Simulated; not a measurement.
# CH₃+ (triplet): one geometry, many settings at distance C1–H3 = 1.341 Å

What do other methods and options give for CH₃+ (triplet) at this geometry, and how long do they take?

Method: the settings change from run to run; program: unnamed code, Gaussian basis.

14 further runs of the same task are left out: 11 that didn't finish, 3 set aside as unsound or not needed.

### Step 1. The system

The geometry derives from a PBE0/def2-TZVP stationary point (not a proven minimum). One bond is set to the value named and the two fragments are kept rigid.

4 atoms, charge 1, spin multiplicity 3.

Atoms are counted from 1 here; the program's logs count them from 0.

Bond lengths: C1–H2 1.170 Å, C1–H3 1.341 Å, C1–H4 1.170 Å. Angles: H2–C1–H3 144.3°, H2–C1–H4 71.5°, H3–C1–H4 144.3°.

Coordinates:

```xyz
4
charge 1, multiplicity 3
C     0.0000    0.0000    0.0375
H     0.0000    0.6835   -0.9126
H     0.0000    0.0000    1.3785
H     0.0000   -0.6835   -0.9126
```

### Step 2. NEVPT4(SD)(6,5)/cc-pVDZ

Input file in.yaml:

```yaml
crystal:
  periodic: [false, false, false]
  atoms:
    - {symbol: C, position_ang: [0.000000, 0.000000, 0.037481]}
    - {symbol: H, position_ang: [0.000000, 0.683459, -0.912554]}
    - {symbol: H, position_ang: [0.000000, 0.000000, 1.378481]}
    - {symbol: H, position_ang: [0.000000, -0.683459, -0.912554]}
basis:
  gaussian: {orbitals: cc-pVDZ}
total_charge: 1
magnetization: {spin_polarized: false, initial_magnetization: 2}
correlation: {method: fic_nevpt4_sd, electrons: outside_noble_gas, active_space: {window: {electrons: 6, orbitals: 5}, states: [{multiplicity: 3, weights: [1, 0.5, 1, 0.5]}], root: 0}}
```

On the command line:

```bash
$ dft run in.yaml --threads 1 --pin off --events-out ev --progress --plain --max-ram 2393MiB
```

Standard output:

```text
Functional definition: HF
  name "HF"
  cite "Fock, Z. Phys. 61, 126 (1930) doi:10.1007/BF01340294"
  parent pbe
  exchange = exact_x
  correlation = 0
512 factors; integrals over basis functions are off by at most 2.3e-7 eV
mean field evaluation 1: about -1062.3251 eV, gradient 1.5e1 eV
mean field evaluation 2: about -1062.3255 eV, gradient 1.5e1 eV
mean field evaluation 4: about -1063.0377 eV, gradient 1.1e0 eV
mean field evaluation 8: about -1063.0428 eV, gradient 8.1e-5 eV
mean field -1063.04281472 eV, -39.0661028848 hartree, gradient 1.4e-6 eV, S^2 2.000000; 0 other end points of the search recorded, 0 dependent functions left out
reference -1063.04281472 eV, -39.0661028848 hartree; 5, 3 occupied and 24, 26 virtual orbitals, 512 factors
state -1063.55295331 eV, -39.0848501321 hartree
state -1059.52253947 eV, -38.9367351554 hartree
state -1057.02272623 eV, -38.8448687132 hartree
state -1055.42177410 eV, -38.7860348078 hartree
state -1063.55295331 eV, -39.0848501321 hartree; corrected -1066.67056088 eV, -39.1994200971 hartree
state -1059.52253947 eV, -38.9367351554 hartree; corrected -1063.17168300 eV, -39.0708387067 hartree
state -1057.02272623 eV, -38.8448687132 hartree; corrected -1060.40720327 eV, -38.9692459505 hartree
state -1055.42177410 eV, -38.7860348078 hartree; corrected -1058.72953616 eV, -38.9075928211 hartree
Total energy: -1066.67056088 eV, -39.1994200971 hartree
```

It took 0.6 s on 1 thread of Intel Xeon Platinum 8488C, shared host.

From the report: 24 determinants; active occupations (of the averaged states) 1.98, 1.56, 1.33, 0.66, 0.47.

### Step 3. CCSD/STO-3G

Input file in.yaml:

```yaml
crystal:
  periodic: [false, false, false]
  atoms:
    - {symbol: C, position_ang: [0.000000, 0.000000, 0.037481]}
    - {symbol: H, position_ang: [0.000000, 0.683459, -0.912554]}
    - {symbol: H, position_ang: [0.000000, 0.000000, 1.378481]}
    - {symbol: H, position_ang: [0.000000, -0.683459, -0.912554]}
basis:
  gaussian: {orbitals: STO-3G, fitting: {mean_field: def2-universal-jkfit}, point_charges: [{charge: -1.00, position_ang: [3.496, 0.827, -0.265]}]}
total_charge: 1
magnetization: {spin_polarized: false, initial_magnetization: 2}
hamiltonian: {xc: {name: B3LYP}}
correlation: {method: ccsd, electrons: valence, diis_vectors: 2}
```

Launched as before.

Standard output, cut to the lines that bear on the results:

```text
Functional definition: B3LYP
  name "B3LYP"
  cite "Stephens, Devlin, Chabalowski & Frisch, J. Phys. Chem. 98, 11623 (1994) doi:10.1021/j100096a001"
  cite "Becke, Phys. Rev. A 38, 3098 (1988) doi:10.1103/PhysRevA.38.3098"
  cite "Lee, Yang & Parr, Phys. Rev. B 37, 785 (1988) doi:10.1103/PhysRevB.37.785"
  cite "Vosko, Wilk & Nusair, Can. J. Phys. 58, 1200 (1980) doi:10.1139/p80-159"
[...]
129 factors; integrals over basis functions are off by at most 5.7e-3 eV
[...]
mean field -1060.45265357 eV, -38.9709162181 hartree, gradient 1.7e-6 eV, S^2 2.000000; 0 other end points of the search recorded, 0 dependent functions left out
[...]
1 core orbitals not correlated: weight in the atoms' cores, before any rotation towards them, 1.000 or more for the frozen orbitals, at most 0.000 for the correlated occupied ones
reference -1053.79554302 eV, -38.7262719177 hartree; 4, 2 occupied and 3, 5 virtual orbitals, 129 factors
second order -1.03687697 eV of doubles, -0.08232017 eV of singles
cycle   1  -1.51547978 eV  change   -3.9e-1 eV  update   5.8e-2
[...]
cycle  13  -1.80647055 eV  change   -2.9e-6 eV  update   1.7e-6
Total energy: -1055.60201356 eV, -38.7926584857 hartree
```

It took 0.24 s on 1 thread of Intel Xeon Platinum 8488C, shared host.

From the report: correlation -1.8065 eV; T1 0.031; largest double amplitude 0.10. The orbitals are Kohn-Sham ones, so correlation energy and T1 don't compare with those on Hartree-Fock orbitals.

### Step 4. BCCD(T) on ROHF/def2-mTZVP

Input file in.yaml:

```yaml
crystal:
  periodic: [false, false, false]
  atoms:
    - {symbol: C, position_ang: [0.000000, 0.000000, 0.037481]}
    - {symbol: H, position_ang: [0.000000, 0.683459, -0.912554]}
    - {symbol: H, position_ang: [0.000000, 0.000000, 1.378481]}
    - {symbol: H, position_ang: [0.000000, -0.683459, -0.912554]}
basis:
  gaussian: {orbitals: def2-mTZVP}
total_charge: 1
magnetization: {spin_polarized: false, initial_magnetization: 2}
correlation: {method: bccd_t, electrons: outside_noble_gas}
```

Same command.

Standard output, cut to the lines that bear on the results:

```text
Functional definition: HF
  name "HF"
  cite "Fock, Z. Phys. 61, 126 (1930) doi:10.1007/BF01340294"
  parent pbe
[...]
284 factors; integrals over basis functions are off by at most 1.1e-3 eV
[...]
mean field -1062.91830408 eV, -39.0615272031 hartree, gradient 2.5e-6 eV, S^2 2.000000; 1 other end points of the search recorded, 0 dependent functions left out
determinant -1062.91830408 eV, -39.0615272031 hartree, with singles and doubles -1066.25402808 eV, -39.1841127992 hartree
determinant -1059.47115186 eV, -38.9348466954 hartree, with singles and doubles -1062.83443018 eV, -39.0584448942 hartree
1 core orbitals not correlated: weight in the atoms' cores, before any rotation towards them, 1.000 or more for the frozen orbitals, at most 0.000 for the correlated occupied ones
reference -1062.91830408 eV, -39.0615272031 hartree; 4, 2 occupied and 23, 25 virtual orbitals, 284 factors
second order -2.61752600 eV of doubles, -0.10100666 eV of singles
cycle   1  -3.33497888 eV  change   -1.3e-1 eV  update   1.5e-2
[...]
cycle  10  -3.34240283 eV  change    9.9e-7 eV  update   8.5e-7
perturbative correction -0.06886751 eV, -0.0025308343 hartree
Total energy: -1066.32957442 eV, -39.1868890759 hartree
```

Run time: 0.48 s. Hardware: 1 thread of Intel Xeon Platinum 8488C, shared host.

From the report: correlation -3.4113 eV; largest double amplitude 0.05.

### Step 5. CCSD(T)/cc-pVDZ

in.yaml, as its differences from that of step 4:

```diff
@@ -8,5 +8,7 @@
 basis:
-  gaussian: {orbitals: def2-mTZVP}
+  gaussian: {orbitals: cc-pVDZ}
 total_charge: 1
 magnetization: {spin_polarized: false, initial_magnetization: 2}
-correlation: {method: bccd_t, electrons: outside_noble_gas}
+hamiltonian: {xc: {name: PBE0}}
+correlation: {method: ccsd_t, electrons: outside_noble_gas, diis_vectors: 4}
+scf: {lower_state_search: off}
```

Same command.

Standard output, cut to the lines that bear on the results:

```text
Functional definition: PBE0
  name "PBE0"
  cite "Adamo & Barone, J. Chem. Phys. 110, 6158 (1999) doi:10.1063/1.478522"
  cite "Perdew, Burke & Ernzerhof, Phys. Rev. Lett. 77, 3865 (1996) doi:10.1103/PhysRevLett.77.3865"
  parent pbe
[...]
261 factors; integrals over basis functions are off by at most 1.8e-3 eV
[...]
mean field -1068.40662137 eV, -39.2632191435 hartree, gradient 2.5e-6 eV, S^2 2.000000; 0 other end points of the search recorded, 0 dependent functions left out
1 core orbitals not correlated: weight in the atoms' cores, before any rotation towards them, 1.000 or more for the frozen orbitals, at most 0.000 for the correlated occupied ones
reference -1062.98299904 eV, -39.0639046989 hartree; 4, 2 occupied and 24, 26 virtual orbitals, 261 factors
second order -2.87948462 eV of doubles, -0.15423294 eV of singles
cycle   1  -3.49489773 eV  change   -4.6e-1 eV  update   4.5e-2
[...]
cycle  11  -3.66684024 eV  change    4.3e-6 eV  update   2.2e-6
perturbative correction -0.07161863 eV, -0.0026319361 hartree
Total energy: -1066.72145791 eV, -39.2012905283 hartree
Checks for a lower state left out: stability, starts, cluster_reference, orbital_swaps, neighbouring_geometries, increment
```

Run time: 0.39 s. Hardware: 1 thread of Intel Xeon Platinum 8488C, shared host.

From the report: correlation -3.7385 eV; T1 0.026; largest double amplitude 0.05. The orbitals are Kohn-Sham ones, so correlation energy and T1 don't compare with those on Hartree-Fock orbitals.

### Step 6. CCSD on UHF/cc-pVDZ

in.yaml, as its differences from that of step 5:

```diff
@@ -10,5 +10,4 @@
 total_charge: 1
-magnetization: {spin_polarized: false, initial_magnetization: 2}
-hamiltonian: {xc: {name: PBE0}}
-correlation: {method: ccsd_t, electrons: outside_noble_gas, diis_vectors: 4}
-scf: {lower_state_search: off}
+magnetization: {spin_polarized: true, initial_magnetization: 2}
+correlation: {method: ccsd, electrons: outside_noble_gas, diis_vectors: 1}
+accuracy: high
```

The command is unchanged.

Standard output, cut to the lines that bear on the results:

```text
Functional definition: HF
  name "HF"
  cite "Fock, Z. Phys. 61, 126 (1930) doi:10.1007/BF01340294"
  parent pbe
[...]
583 factors; integrals over basis functions are off by at most 2.6e-9 eV
[...]
mean field -1063.29057166 eV, -39.0752077843 hartree, gradient 3.5e-8 eV, S^2 2.045954; 0 other end points of the search recorded, 0 dependent functions left out
1 core orbitals not correlated: weight in the atoms' cores, before any rotation towards them, 1.000 or more for the frozen orbitals, at most 0.000 for the correlated occupied ones
reference -1063.29057166 eV, -39.0752077843 hartree; 4, 2 occupied and 24, 26 virtual orbitals, 583 factors
second order -2.71709879 eV of doubles, -0.00000000 eV of singles
cycle   1  -3.17031193 eV  change   -4.5e-1 eV  update   4.6e-2
[...]
cycle  31  -3.37643183 eV  change  -8.4e-11 eV  update  2.3e-10
Total energy: -1066.66700349 eV, -39.1992893653 hartree
```

It took 0.42 s on 1 thread of Intel Xeon Platinum 8488C, shared host.

From the report: ⟨S²⟩ of the determinant 2.046 (pure triplet: 2.00); correlation -3.3764 eV; T1 0.016; largest double amplitude 0.05.

### Step 7. CCSDT(Q) on UHF/cc-pVDZ

in.yaml, as its differences from that of step 6:

```diff
@@ -11,3 +11,3 @@
 magnetization: {spin_polarized: true, initial_magnetization: 2}
-correlation: {method: ccsd, electrons: outside_noble_gas, diis_vectors: 1}
+correlation: {method: ccsdt_q, electrons: valence}
 accuracy: high
```

Launched as before.

Standard output, cut to the lines that bear on the results:

```text
Functional definition: HF
  name "HF"
  cite "Fock, Z. Phys. 61, 126 (1930) doi:10.1007/BF01340294"
  parent pbe
[...]
583 factors; integrals over basis functions are off by at most 2.6e-9 eV
[...]
mean field -1063.29057166 eV, -39.0752077843 hartree, gradient 3.5e-8 eV, S^2 2.045954; 0 other end points of the search recorded, 0 dependent functions left out
1 core orbitals not correlated: weight in the atoms' cores, before any rotation towards them, 1.000 or more for the frozen orbitals, at most 0.000 for the correlated occupied ones
reference -1063.29057166 eV, -39.0752077843 hartree; 4, 2 occupied and 24, 26 virtual orbitals, 583 factors
second order -2.71709879 eV of doubles, -0.00000000 eV of singles
cycle   1  -3.17031177 eV  change   -4.5e-1 eV  update   5.0e-2
[...]
cycle  24  -3.45931339 eV  change   4.1e-10 eV  update  2.8e-10
perturbative correction -0.00298716 eV, -0.0001097761 hartree
Total energy: -1066.75287221 eV, -39.2024449825 hartree
```

Wall time 2.7 s (1 thread of Intel Xeon Platinum 8488C, shared host).

From the report: ⟨S²⟩ of the determinant 2.046 (pure triplet: 2.00); correlation -3.4623 eV; T1 0.017; largest double amplitude 0.05.

### Step 8. The runs in one table

Where basis and cores are those of an earlier FCI/cc-pVDZ run (-1066.7520 eV), and the state is the same kind, the miss against it is given.

| level | correlated | functions | energy (eV) | from FCI (meV) | time |
| --- | --- | --- | --- | --- | --- |
| NEVPT4(SD)(6,5)/cc-pVDZ (lowest root of an average) | outside noble gas | 29 | -1066.6706 |  | 0.6 s |
| CCSD/STO-3G (beside a point charge, on B3LYP orbitals) | valence | 8 | -1055.6020 |  | 0.24 s |
| BCCD(T) on ROHF/def2-mTZVP | outside noble gas | 28 | -1066.3296 |  | 0.48 s |
| CCSD(T)/cc-pVDZ (on PBE0 orbitals) | outside noble gas | 29 | -1066.7215 | 30.5 | 0.39 s |
| CCSD on UHF/cc-pVDZ | outside noble gas | 29 | -1066.6670 | 85.0 | 0.42 s |
| CCSDT(Q) on UHF/cc-pVDZ | valence | 29 | -1066.7529 | -0.9 | 2.7 s |

### Step 9. What came out

| quantity | value |
| --- | --- |
| runs | 6 |
| quickest | CCSD/STO-3G (beside a point charge, on B3LYP orbitals), 0.24 s |
| slowest | CCSDT(Q) on UHF/cc-pVDZ, 2.7 s |

What this shows: Total energies in different bases, with other cores or another treatment of relativity can't be set against each other. CCSDT(Q) on UHF/cc-pVDZ took 11 times as long as CCSD/STO-3G (beside a point charge, on B3LYP orbitals); the jobs differ in more than the method. Among the correlated runs with a miss given, it spans -1 to +85 meV. Cores frozen from Kohn-Sham orbitals shift the total energy.
